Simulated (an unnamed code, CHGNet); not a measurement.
## 1T (CdI2-type) PtS2, lattice parameter c

Reference value: 5.036 Å (measured, temperature not stated, zero-point anharmonic expansion removed (computed with revB86b-DF2); no thermal correction; as tabulated in Björkman (2014), arXiv:1406.2436).

| level (code) | value (Å) |
|---|---|
| CHGNet-r²SCAN | 5.559 |
| LDA (unnamed code) | 4.534 |
| PBE (unnamed code) | [?] |
| PBEsol (unnamed code) | [?] |
| PBE-D3(BJ) (unnamed code) | [?] |
| PBE-D4 (unnamed code) | 4.682 |
| rVV10 (unnamed code) | 5.034 |
| r²SCAN+SOC (unnamed code) | 5.632 |
| r²SCAN+rVV10 (unnamed code) | 5.126 |
| HSE06 (unnamed code) | 6.402 |
| PBE0 (unnamed code) | [?] |
| PBE0-D4 (unnamed code) | 4.900 |

Task: Some entries are withheld; supply them.

Result: 
- PBE (unnamed code), value (Å): 6.474
- PBEsol (unnamed code), value (Å): 4.765
- PBE-D3(BJ) (unnamed code), value (Å): 4.657
- PBE0 (unnamed code), value (Å): 6.441

Differences against the reference: CHGNet-r²SCAN +10.4 %, LDA -9.97 %, PBE +29 %, PBEsol -5.38 %, PBE-D3(BJ) -7.53 %, PBE-D4 -7.03 %, rVV10 -0.04 %, r²SCAN+SOC +11.8 %, r²SCAN+rVV10 +1.79 %, HSE06 +27 %, PBE0 +28 %, PBE0-D4 -2.70 %.

The reference's temperature isn't stated, so close values are not ranked against it. Off by more than 1.75 %, or 2.45 % on the side where a correction would as a rule narrow the miss (bounds picked here): PBE (+29 %), PBE0 (+28 %), HSE06 (+27 %), r²SCAN+SOC (+11.8 %), CHGNet-r²SCAN (+10.4 %), LDA (-9.97 %), PBE-D3(BJ) (-7.53 %), PBE-D4 (-7.03 %), PBEsol (-5.38 %), PBE0-D4 (-2.70 %), r²SCAN+rVV10 (+1.79 %).

The measured value is corrected for zero-point expansion but not for thermal expansion, which still enters the comparison.  Density-functional levels without +SOC have no spin–orbit coupling. CHGNet-r²SCAN: its value lies close to that of r²SCAN+SOC, the nearest first-principles level here. LDA: LDA has no dispersion term either, though it tends to give short spacings of layers, chains or molecules. PBE, r²SCAN+SOC, HSE06, PBE0: for a layered or molecular solid the relaxed cell lies over 5 % above the published volume, where the minimum can be shallow. PBE, PBEsol, r²SCAN+SOC, HSE06, PBE0: the cell comes from a level without a dispersion term, which matters for the spacing of layers, chains or molecules. Cutoffs and k meshes differ between the levels. The unnamed code's density-functional and Hartree–Fock values are scalar-relativistic unless marked +SOC, with PAW data made under PBE.

Machine-learned potentials (CHGNet-r²SCAN) are trained on DFT data: a solid inside that data is no test of them.

Differences are worked out from the printed values.
